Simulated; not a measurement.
# BH₂O (doublet): PBE, BLYP, r2SCAN, B97M-V, PBE0, B3LYP, wB97M-V, B2PLYP over vertical spin and charge gaps, def2-QZVPP, part 2 of 3

Gaussian basis; def2-QZVPP, all electrons in the functionals, frozen cores in the correlation of double hybrids and RPA.

**14. B97M-V, charge 0, doublet**

Contents of in.yaml:

```yaml
crystal:
  periodic: [false, false, false]
  atoms:
    - {symbol: B, position_ang: [0.000000, 0.000000, 0.668909]}
    - {symbol: O, position_ang: [0.000000, 0.000000, -0.612266]}
    - {symbol: H, position_ang: [0.000000, 1.050271, 1.272063]}
    - {symbol: H, position_ang: [0.000000, -1.050271, 1.272063]}
basis:
  gaussian: {orbitals: "def2-QZVPP.json"}
magnetization: {spin_polarized: true, initial_magnetization: 1}
hamiltonian: {xc: {name: B97M-V}}
```

On the command line:

```console
$ dft run in.yaml --threads 1 --pin off --events-out ev --progress --plain --max-ram 2393MiB
```

What it wrote (excerpt; [...] marks lines left out):

```text
Functional definition: B97M-V
  name "B97M-V"
  cite "Mardirossian & Head-Gordon, J. Chem. Phys. 142, 074111 (2015) doi:10.1063/1.4907719"
  cite "Becke, J. Chem. Phys. 107, 8554 (1997) doi:10.1063/1.475007"
  cite "Vydrov & Van Voorhis, J. Chem. Phys. 133, 244103 (2010) doi:10.1063/1.3521275"
  # Of w^i u^j: cxij and so on, Table III.
[...]
  gx(w, u) = cx00 + cx01*u + cx02*u^2 + (cx10 + cx11*u)*w
[...]
  gos(w, u) = cos00 + cos01*u + cos03*u^3 + cos10*w + cos32*w^3*u^2
[...]
      + integral(e_c_pw_mod_opposite_spin*gos(b97_w_opposite, b97_u_opposite)) + vv10(b, c)
503 factors; their error is unknown
[...]
mean field -2755.91455993 eV, -101.2779920516 hartree, gradient 6.3e-5 eV, S^2 0.757703; 0 other end points of the search recorded, 0 dependent functions left out
reference -2755.91461274 eV, -101.2779939923 hartree; 8, 7 occupied and 166, 167 virtual orbitals, 503 factors
Total energy: -2755.91461274 eV, -101.2779939923 hartree
```

Run time: 9 s. Hardware: 1 thread of Arm Neoverse V1, shared host; peak memory 0.28 GiB.

From the report: ⟨S²⟩ of the determinant 0.758 (pure doublet: 0.75).

**15. B97M-V, charge 0, quartet**

Edit in.yaml of step 14 so:

```diff
@@ -9,3 +9,3 @@
   gaussian: {orbitals: "def2-QZVPP.json"}
-magnetization: {spin_polarized: true, initial_magnetization: 1}
+magnetization: {spin_polarized: true, initial_magnetization: 3}
 hamiltonian: {xc: {name: B97M-V}}
```

Launched as before.

What it wrote (excerpt; [...] marks lines left out):

```text
Functional definition: B97M-V
  name "B97M-V"
  cite "Mardirossian & Head-Gordon, J. Chem. Phys. 142, 074111 (2015) doi:10.1063/1.4907719"
  cite "Becke, J. Chem. Phys. 107, 8554 (1997) doi:10.1063/1.475007"
  cite "Vydrov & Van Voorhis, J. Chem. Phys. 133, 244103 (2010) doi:10.1063/1.3521275"
  # Of w^i u^j: cxij and so on, Table III.
[...]
  gx(w, u) = cx00 + cx01*u + cx02*u^2 + (cx10 + cx11*u)*w
[...]
  gos(w, u) = cos00 + cos01*u + cos03*u^3 + cos10*w + cos32*w^3*u^2
[...]
      + integral(e_c_pw_mod_opposite_spin*gos(b97_w_opposite, b97_u_opposite)) + vv10(b, c)
503 factors; their error is unknown
[...]
mean field -2749.23745285 eV, -101.0326128922 hartree, gradient 3.3e-5 eV, S^2 3.758618; 1 other end points of the search recorded, 0 dependent functions left out
reference -2749.23752023 eV, -101.0326153682 hartree; 9, 6 occupied and 165, 168 virtual orbitals, 503 factors
Total energy: -2749.23752023 eV, -101.0326153682 hartree
```

It took 11 s on 1 thread of Arm Neoverse V1, shared host; peak memory 0.28 GiB.

From the report: ⟨S²⟩ of the determinant 3.759 (pure quartet: 3.75).

From charge 0, doublet: +644.2 kJ/mol.

**16. B97M-V, charge 1, singlet**

Edit in.yaml of step 15 so:

```diff
@@ -9,3 +9,4 @@
   gaussian: {orbitals: "def2-QZVPP.json"}
-magnetization: {spin_polarized: true, initial_magnetization: 3}
+total_charge: 1
+magnetization: {spin_polarized: true, initial_magnetization: 0}
 hamiltonian: {xc: {name: B97M-V}}
```

Same command.

What it wrote (excerpt; [...] marks lines left out):

```text
Functional definition: B97M-V
  name "B97M-V"
  cite "Mardirossian & Head-Gordon, J. Chem. Phys. 142, 074111 (2015) doi:10.1063/1.4907719"
  cite "Becke, J. Chem. Phys. 107, 8554 (1997) doi:10.1063/1.475007"
  cite "Vydrov & Van Voorhis, J. Chem. Phys. 133, 244103 (2010) doi:10.1063/1.3521275"
  # Of w^i u^j: cxij and so on, Table III.
[...]
  gx(w, u) = cx00 + cx01*u + cx02*u^2 + (cx10 + cx11*u)*w
[...]
  gos(w, u) = cos00 + cos01*u + cos03*u^3 + cos10*w + cos32*w^3*u^2
[...]
      + integral(e_c_pw_mod_opposite_spin*gos(b97_w_opposite, b97_u_opposite)) + vv10(b, c)
503 factors; their error is unknown
[...]
mean field -2743.72938467 eV, -100.8301951201 hartree, gradient 1.6e-6 eV, S^2 0.000000; 2 other end points of the search recorded, 0 dependent functions left out
reference -2743.72942306 eV, -100.8301965309 hartree; 7, 7 occupied and 167, 167 virtual orbitals, 503 factors
Total energy: -2743.72942306 eV, -100.8301965309 hartree
```

Wall time 22 s (1 thread of Arm Neoverse V1, shared host); peak memory 0.33 GiB.

From the report: ⟨S²⟩ of the determinant 0.000 (pure singlet: 0.00).

From charge 0, doublet: +1175.7 kJ/mol.

**17. B97M-V, charge 1, triplet**

Edit in.yaml of step 16 so:

```diff
@@ -10,3 +10,3 @@
 total_charge: 1
-magnetization: {spin_polarized: true, initial_magnetization: 0}
+magnetization: {spin_polarized: true, initial_magnetization: 2}
 hamiltonian: {xc: {name: B97M-V}}
```

Same command.

What it wrote (excerpt; [...] marks lines left out):

```text
Functional definition: B97M-V
  name "B97M-V"
  cite "Mardirossian & Head-Gordon, J. Chem. Phys. 142, 074111 (2015) doi:10.1063/1.4907719"
  cite "Becke, J. Chem. Phys. 107, 8554 (1997) doi:10.1063/1.475007"
  cite "Vydrov & Van Voorhis, J. Chem. Phys. 133, 244103 (2010) doi:10.1063/1.3521275"
  # Of w^i u^j: cxij and so on, Table III.
[...]
  gx(w, u) = cx00 + cx01*u + cx02*u^2 + (cx10 + cx11*u)*w
[...]
  gos(w, u) = cos00 + cos01*u + cos03*u^3 + cos10*w + cos32*w^3*u^2
[...]
      + integral(e_c_pw_mod_opposite_spin*gos(b97_w_opposite, b97_u_opposite)) + vv10(b, c)
503 factors; their error is unknown
[...]
mean field -2742.65648918 eV, -100.7907669379 hartree, gradient 1.7e-5 eV, S^2 2.007667; 4 other end points of the search recorded, 0 dependent functions left out
reference -2742.65653029 eV, -100.7907684490 hartree; 8, 6 occupied and 166, 168 virtual orbitals, 503 factors
Total energy: -2742.65653029 eV, -100.7907684490 hartree
```

Wall time 30 s (1 thread of Arm Neoverse V1, shared host); peak memory 0.35 GiB.

From the report: ⟨S²⟩ of the determinant 2.008 (pure triplet: 2.00).

From charge 0, doublet: +1279.2 kJ/mol.

**18. PBE0, charge 0, doublet**

Edit in.yaml of step 17 so:

```diff
@@ -9,4 +9,4 @@
   gaussian: {orbitals: "def2-QZVPP.json"}
-total_charge: 1
-magnetization: {spin_polarized: true, initial_magnetization: 2}
-hamiltonian: {xc: {name: B97M-V}}
+magnetization: {spin_polarized: true, initial_magnetization: 1}
+hamiltonian: {xc: {name: PBE0}}
+output: {orbitals: {seedname: orbitals}}
```

Same command.

What it wrote (excerpt; [...] marks lines left out):

```text
Functional definition: PBE0
  name "PBE0"
  cite "Adamo & Barone, J. Chem. Phys. 110, 6158 (1999) doi:10.1063/1.478522"
  cite "Perdew, Burke & Ernzerhof, Phys. Rev. Lett. 77, 3865 (1996) doi:10.1103/PhysRevLett.77.3865"
  parent pbe
[...]
503 factors; their error is unknown
[...]
mean field -2752.95247252 eV, -101.1691373470 hartree, gradient 2.0e-5 eV, S^2 0.758930; 0 other end points of the search recorded, 0 dependent functions left out
reference -2752.95249996 eV, -101.1691383551 hartree; 8, 7 occupied and 166, 167 virtual orbitals, 503 factors
Total energy: -2752.95249996 eV, -101.1691383551 hartree
```

Run time: 3.2 s. Hardware: 1 thread of Arm Neoverse V1, shared host.

From the report: ⟨S²⟩ of the determinant 0.759 (pure doublet: 0.75).

**19. PBE0, charge 0, quartet**

Edit in.yaml of step 18 so:

```diff
@@ -9,3 +9,3 @@
   gaussian: {orbitals: "def2-QZVPP.json"}
-magnetization: {spin_polarized: true, initial_magnetization: 1}
+magnetization: {spin_polarized: true, initial_magnetization: 3}
 hamiltonian: {xc: {name: PBE0}}
```

The command is unchanged.

What it wrote (excerpt; [...] marks lines left out):

```text
Functional definition: PBE0
  name "PBE0"
  cite "Adamo & Barone, J. Chem. Phys. 110, 6158 (1999) doi:10.1063/1.478522"
  cite "Perdew, Burke & Ernzerhof, Phys. Rev. Lett. 77, 3865 (1996) doi:10.1103/PhysRevLett.77.3865"
  parent pbe
[...]
503 factors; their error is unknown
[...]
mean field -2746.39921051 eV, -100.9283094099 hartree, gradient 4.3e-5 eV, S^2 3.758955; 2 other end points of the search recorded, 0 dependent functions left out
reference -2746.39924562 eV, -100.9283107002 hartree; 9, 6 occupied and 165, 168 virtual orbitals, 503 factors
Total energy: -2746.39924562 eV, -100.9283107002 hartree
```

It took 3.8 s on 1 thread of Arm Neoverse V1, shared host.

From the report: ⟨S²⟩ of the determinant 3.759 (pure quartet: 3.75).

From charge 0, doublet: +632.3 kJ/mol.

**20. PBE0, charge 1, singlet**

Edit in.yaml of step 19 so:

```diff
@@ -9,3 +9,4 @@
   gaussian: {orbitals: "def2-QZVPP.json"}
-magnetization: {spin_polarized: true, initial_magnetization: 3}
+total_charge: 1
+magnetization: {spin_polarized: true, initial_magnetization: 0}
 hamiltonian: {xc: {name: PBE0}}
```

The command is unchanged.

What it wrote (excerpt; [...] marks lines left out):

```text
Functional definition: PBE0
  name "PBE0"
  cite "Adamo & Barone, J. Chem. Phys. 110, 6158 (1999) doi:10.1063/1.478522"
  cite "Perdew, Burke & Ernzerhof, Phys. Rev. Lett. 77, 3865 (1996) doi:10.1103/PhysRevLett.77.3865"
  parent pbe
[...]
503 factors; their error is unknown
[...]
mean field -2740.62870879 eV, -100.7162473832 hartree, gradient 3.4e-6 eV, S^2 0.196330; 6 other end points of the search recorded, 0 dependent functions left out
reference -2740.62872884 eV, -100.7162481200 hartree; 7, 7 occupied and 167, 167 virtual orbitals, 503 factors
Total energy: -2740.62872884 eV, -100.7162481200 hartree
```

It took 15 s on 1 thread of Arm Neoverse V1, shared host; peak memory 0.32 GiB.

From the report: ⟨S²⟩ of the determinant 0.196 (pure singlet: 0.00).

From charge 0, doublet: +1189.1 kJ/mol.

**21. PBE0, charge 1, triplet**

Edit in.yaml of step 20 so:

```diff
@@ -10,3 +10,3 @@
 total_charge: 1
-magnetization: {spin_polarized: true, initial_magnetization: 0}
+magnetization: {spin_polarized: true, initial_magnetization: 2}
 hamiltonian: {xc: {name: PBE0}}
```

Same command.

What it wrote (excerpt; [...] marks lines left out):

```text
Functional definition: PBE0
  name "PBE0"
  cite "Adamo & Barone, J. Chem. Phys. 110, 6158 (1999) doi:10.1063/1.478522"
  cite "Perdew, Burke & Ernzerhof, Phys. Rev. Lett. 77, 3865 (1996) doi:10.1103/PhysRevLett.77.3865"
  parent pbe
[...]
503 factors; their error is unknown
[...]
mean field -2739.74296703 eV, -100.6836969738 hartree, gradient 2.1e-5 eV, S^2 2.009988; 4 other end points of the search recorded, 0 dependent functions left out
reference -2739.74298909 eV, -100.6836977846 hartree; 8, 6 occupied and 166, 168 virtual orbitals, 503 factors
Total energy: -2739.74298909 eV, -100.6836977846 hartree
```

Wall time 14 s (1 thread of Arm Neoverse V1, shared host); peak memory 0.28 GiB.

From the report: ⟨S²⟩ of the determinant 2.010 (pure triplet: 2.00).

From charge 0, doublet: +1274.5 kJ/mol.

**22. B3LYP, charge 0, doublet**

Edit in.yaml of step 21 so:

```diff
@@ -9,5 +9,3 @@
   gaussian: {orbitals: "def2-QZVPP.json"}
-total_charge: 1
-magnetization: {spin_polarized: true, initial_magnetization: 2}
-hamiltonian: {xc: {name: PBE0}}
-output: {orbitals: {seedname: orbitals}}
+magnetization: {spin_polarized: true, initial_magnetization: 1}
+hamiltonian: {xc: {name: B3LYP}}
```

Same command.

What it wrote (excerpt; [...] marks lines left out):

```text
Functional definition: B3LYP
  name "B3LYP"
  cite "Stephens, Devlin, Chabalowski & Frisch, J. Phys. Chem. 98, 11623 (1994) doi:10.1021/j100096a001"
  cite "Becke, Phys. Rev. A 38, 3098 (1988) doi:10.1103/PhysRevA.38.3098"
  cite "Lee, Yang & Parr, Phys. Rev. B 37, 785 (1988) doi:10.1103/PhysRevB.37.785"
  cite "Vosko, Wilk & Nusair, Can. J. Phys. 58, 1200 (1980) doi:10.1139/p80-159"
[...]
503 factors; their error is unknown
[...]
mean field -2756.55322858 eV, -101.3014626916 hartree, gradient 3.9e-5 eV, S^2 0.757634; 0 other end points of the search recorded, 0 dependent functions left out
reference -2756.55343310 eV, -101.3014702075 hartree; 8, 7 occupied and 166, 167 virtual orbitals, 503 factors
Total energy: -2756.55343310 eV, -101.3014702075 hartree
```

Wall time 3.3 s (1 thread of Arm Neoverse V1, shared host).

From the report: ⟨S²⟩ of the determinant 0.758 (pure doublet: 0.75).

**23. B3LYP, charge 0, quartet**

Edit in.yaml of step 22 so:

```diff
@@ -9,3 +9,3 @@
   gaussian: {orbitals: "def2-QZVPP.json"}
-magnetization: {spin_polarized: true, initial_magnetization: 1}
+magnetization: {spin_polarized: true, initial_magnetization: 3}
 hamiltonian: {xc: {name: B3LYP}}
```

Launched as before.

What it wrote (excerpt; [...] marks lines left out):

```text
Functional definition: B3LYP
  name "B3LYP"
  cite "Stephens, Devlin, Chabalowski & Frisch, J. Phys. Chem. 98, 11623 (1994) doi:10.1021/j100096a001"
  cite "Becke, Phys. Rev. A 38, 3098 (1988) doi:10.1103/PhysRevA.38.3098"
  cite "Lee, Yang & Parr, Phys. Rev. B 37, 785 (1988) doi:10.1103/PhysRevB.37.785"
  cite "Vosko, Wilk & Nusair, Can. J. Phys. 58, 1200 (1980) doi:10.1139/p80-159"
[...]
503 factors; their error is unknown
[...]
mean field -2749.81824361 eV, -101.0539565590 hartree, gradient 4.8e-6 eV, S^2 3.758082; 2 other end points of the search recorded, 0 dependent functions left out
reference -2749.81846021 eV, -101.0539645189 hartree; 9, 6 occupied and 165, 168 virtual orbitals, 503 factors
Total energy: -2749.81846021 eV, -101.0539645189 hartree
```

It took 4.2 s on 1 thread of Arm Neoverse V1, shared host.

From the report: ⟨S²⟩ of the determinant 3.758 (pure quartet: 3.75).

From charge 0, doublet: +649.8 kJ/mol.

**24. B3LYP, charge 1, singlet**

Edit in.yaml of step 23 so:

```diff
@@ -9,3 +9,4 @@
   gaussian: {orbitals: "def2-QZVPP.json"}
-magnetization: {spin_polarized: true, initial_magnetization: 3}
+total_charge: 1
+magnetization: {spin_polarized: true, initial_magnetization: 0}
 hamiltonian: {xc: {name: B3LYP}}
```

Launched as before.

What it wrote (excerpt; [...] marks lines left out):

```text
Functional definition: B3LYP
  name "B3LYP"
  cite "Stephens, Devlin, Chabalowski & Frisch, J. Phys. Chem. 98, 11623 (1994) doi:10.1021/j100096a001"
  cite "Becke, Phys. Rev. A 38, 3098 (1988) doi:10.1103/PhysRevA.38.3098"
  cite "Lee, Yang & Parr, Phys. Rev. B 37, 785 (1988) doi:10.1103/PhysRevB.37.785"
  cite "Vosko, Wilk & Nusair, Can. J. Phys. 58, 1200 (1980) doi:10.1139/p80-159"
[...]
503 factors; their error is unknown
[...]
mean field -2744.21656981 eV, -100.8480988439 hartree, gradient 3.3e-6 eV, S^2 0.066947; 5 other end points of the search recorded, 0 dependent functions left out
reference -2744.21673440 eV, -100.8481048925 hartree; 7, 7 occupied and 167, 167 virtual orbitals, 503 factors
Total energy: -2744.21673440 eV, -100.8481048925 hartree
```

Wall time 15 s (1 thread of Arm Neoverse V1, shared host); peak memory 0.32 GiB.

From the report: ⟨S²⟩ of the determinant 0.067 (pure singlet: 0.00).

From charge 0, doublet: +1190.3 kJ/mol.

**25. B3LYP, charge 1, triplet**

Edit in.yaml of step 24 so:

```diff
@@ -10,3 +10,3 @@
 total_charge: 1
-magnetization: {spin_polarized: true, initial_magnetization: 0}
+magnetization: {spin_polarized: true, initial_magnetization: 2}
 hamiltonian: {xc: {name: B3LYP}}
```

Same command.

What it wrote (excerpt; [...] marks lines left out):

```text
Functional definition: B3LYP
  name "B3LYP"
  cite "Stephens, Devlin, Chabalowski & Frisch, J. Phys. Chem. 98, 11623 (1994) doi:10.1021/j100096a001"
  cite "Becke, Phys. Rev. A 38, 3098 (1988) doi:10.1103/PhysRevA.38.3098"
  cite "Lee, Yang & Parr, Phys. Rev. B 37, 785 (1988) doi:10.1103/PhysRevB.37.785"
  cite "Vosko, Wilk & Nusair, Can. J. Phys. 58, 1200 (1980) doi:10.1139/p80-159"
[...]
503 factors; their error is unknown
[...]
mean field -2743.21769977 eV, -100.8113910469 hartree, gradient 2.0e-5 eV, S^2 2.008871; 4 other end points of the search recorded, 0 dependent functions left out
reference -2743.21787382 eV, -100.8113974432 hartree; 8, 6 occupied and 166, 168 virtual orbitals, 503 factors
Total energy: -2743.21787382 eV, -100.8113974432 hartree
```

Wall time 12 s (1 thread of Arm Neoverse V1, shared host); peak memory 0.28 GiB.

From the report: ⟨S²⟩ of the determinant 2.009 (pure triplet: 2.00).

From charge 0, doublet: +1286.7 kJ/mol.

[end of part 2 of 3]
